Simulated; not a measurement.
### Question
ZrS2 (CdI2 type, space group No. 164) is relaxed with plane-wave PAW PBE. What lattice parameters of the conventional cell result?

### Answer
a = 3.686 Å, c = 6.763 Å.

### Question
Give the free coordinates with the occupied sites.

### Answer
In one choice of origin and axes:

```
atom  site  symmetry       x       y       z
----  ----  --------  ------  ------  ------
Zr      1a      -3m.  0.0000  0.0000  0.0000
S       2d       3m.  0.3333  0.6667  0.2141
```

### Question
Is it a metal or does it have a gap at this level?

### Answer
A gap of 1.14 eV, indirect.

Measured, for comparison: gap (eV) 1.70 [fundamental, indirect; temperature not stated; as given in Miłosz Rybak, Tomasz Woźniak, Magdalena Birowska et al., Nanomaterials (2022), arXiv:2210.12074] against 1.14 (no spin–orbit coupling); a (Å) 3.662 [temperature not stated; as given in Torbjörn Björkman, The Journal of Chemical Physics (2014), arXiv:1406.2436] against 3.686; c (Å) 5.805 [temperature not stated; as given in Torbjörn Björkman, The Journal of Chemical Physics (2014), arXiv:1406.2436] against 6.763 (so far off that another phase or state, or a fault of the measured value, is possible). The calculation is for a static lattice.

Space group P-3m1 (CdI2 type). The PBE relaxation kept the symmetry of its start. No spin polarisation was allowed. The volume lies over 15 % above that of the usual cell of this phase: another minimum, or an error of the functional. A crystal of weakly bound layers computed without a dispersion correction: the cell and the soft elastic constants depend strongly on that. Scalar-relativistic: spin–orbit coupling is off unless named, which matters more the heavier the elements.

Potentials: the later of the program's two PAW sets.
